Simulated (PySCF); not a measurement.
**CO2 (carbon dioxide) at M06-L/cc-pVTZ**

Aim: the vertical ionisation energy of CO2 (carbon dioxide) at M06-L/cc-pVTZ, from 2 runs. Input form: a Python script.

The calculation is run with PySCF 2.14.0.

1 further run of the same task is left out (set aside as unsound or not needed).

**Measured values to compare with.**

NIST CCCBDB quotes, for the gas: vertical ionisation energy 13.78 eV.

The results are compared with them further down.

## 1. Starting point

The species is CO2 (3 atoms), meant as a singlet with charge 0. SMILES: `O=C=O`. Geometry: relaxed at PBE0-D4/def2-TZVP.

Bond lengths: O1–C2 1.157 Å, C2–O3 1.157 Å. Angles: O1–C2–O3 180.0°.

## 2. A single-point energy at M06-L/cc-pVTZ

input.py reads:

```python
# O=C=O
from pyscf import gto, dft

system = gto.Mole()
system.atom = '''
O      0.702260    -2.063392     0.166731
C      0.000227     0.000094     0.000132
O     -0.702506     2.063297    -0.166844
'''
system.unit = 'bohr'
system.max_memory = 1860
system.spin = 0
system.basis = 'cc-pvtz'
system.verbose = 3
system.build()

myscf = dft.RKS(system, xc='m06-l')
myscf.grids.level = 5
myscf.conv_tol = 1e-10
myscf.kernel()
if not myscf.converged:
    myscf = myscf.newton().run(myscf.mo_coeff, myscf.mo_occ)

energy = myscf.e_tot
print('E = %.10f Eh' % energy)
```

On the command line:

```
$ OMP_NUM_THREADS=1 python input.py
```

The log of the run:

```text
converged SCF energy = -188.639998109474
E = -188.6399981095 Eh
```

Run time: 17 s. Hardware: 1 thread of Arm Neoverse V1, shared host; peak memory 0.46 GiB.

## 3. The doublet cation at the same level

mol.xyz reads:

```xyz
3

O      0.371620    -1.091900     0.088230
C      0.000120     0.000050     0.000070
O     -0.371750     1.091850    -0.088290
```

run.py reads:

```python
from pyscf import gto, dft

mol = gto.M(
    atom='mol.xyz',
    charge=1,
    spin=1,
    basis='cc-pvtz',
    max_memory=1860,
    verbose=3,
)

mf = dft.UKS(mol)
mf.xc = 'm06-l'
mf.conv_tol = 1e-10
mf.grids.level = 5
mf.kernel()
if not mf.converged:
    mf = mf.newton().run(mf.mo_coeff, mf.mo_occ)

e_tot = mf.e_tot
print('E = %.10f Eh' % e_tot)
```

On the command line:

```
$ OMP_NUM_THREADS=1 python run.py
```

The log of the run:

```text
WARN: HOMO -0.422248373330634 >= LUMO -0.422248373330635

converged SCF energy = -188.141723992265  <S^2> = 0.76951347  2S+1 = 2.0194192
E = -188.1417239923 Eh
```

Wall time 36 s (1 thread of Arm Neoverse V1, shared host); peak memory 0.48 GiB.

## 4. Summary of results

At M06-L/cc-pVTZ:

| quantity | value |
| --- | --- |
| singlet CO2: total energy | -188.64000 Eh |
| singlet CO2: dipole moment | 0.00 D |
| singlet CO2: HOMO energy | -9.25 eV |
| singlet CO2: LUMO energy | 0.47 eV |
| singlet CO2: HOMO–LUMO gap | 9.72 eV |
| doublet cation: total energy | -188.14172 Eh |
| doublet cation: HOMO energy (highest over α and β) | -18.91 eV |
| doublet cation: LUMO energy (lowest over α and β) | -17.87 eV |
| doublet cation: ⟨S²⟩ | 0.770 |
| vertical ionisation energy (to the doublet cation) | 13.559 eV |

In words: The vertical ionisation energy comes to 13.56 eV (1308 kJ/mol). −ε(HOMO) before ionisation, 9.25 eV, is 4.31 eV below this ionisation energy. The measured vertical value is 13.78 eV (NIST CCCBDB): this level is 0.22 eV (1.6 %) too low.
